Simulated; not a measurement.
A calculation on fcc Ni returned lattice constant a 3.553 Å, bulk modulus 179 GPa, cohesive energy 4.17 eV/atom, magnetic moment 0.66 μB.

For reference: lattice constant a 3.508 Å (measured, static lattice: zero-point anharmonic expansion removed; as tabulated in Mejia-Rodriguez and Trickey (2018), arXiv:1807.09216); bulk modulus 192 GPa (measured, 0 K value with the zero-point phonon effect removed, our sources range from 186 to 195; as tabulated in Mejia-Rodriguez and Trickey (2018), arXiv:1807.09216); cohesive energy 4.48 eV/atom (measured, static lattice: zero-point vibration energy added; as tabulated in Mejia-Rodriguez and Trickey (2018), arXiv:1807.09216).

Problem. Which level of theory produced these numbers?
A) rVV10
B) RPBE
C) r²SCAN+rVV10
D) PBE-D4

Solution. B, RPBE

The others give: rVV10 3.537 Å, 194 GPa, 0.63 μB; PBE-D4 3.483 Å, 217 GPa, 5.22 eV/atom, 0.63 μB; r²SCAN+rVV10 3.465 Å, 227 GPa, 4.91 eV/atom, 0.73 μB.

Unless a cell is named, each level is at its own relaxed cell (PBE-D4 10.56, r²SCAN+rVV10 10.40, RPBE 11.21, rVV10 11.06 Å³/atom).

Spin-polarised runs: rVV10 (parallel moments), PBE-D4 (parallel moments), r²SCAN+rVV10 (parallel moments), RPBE (parallel moments).

The program's density-functional and Hartree–Fock values are scalar-relativistic unless marked +SOC, with PAW data made under PBE.
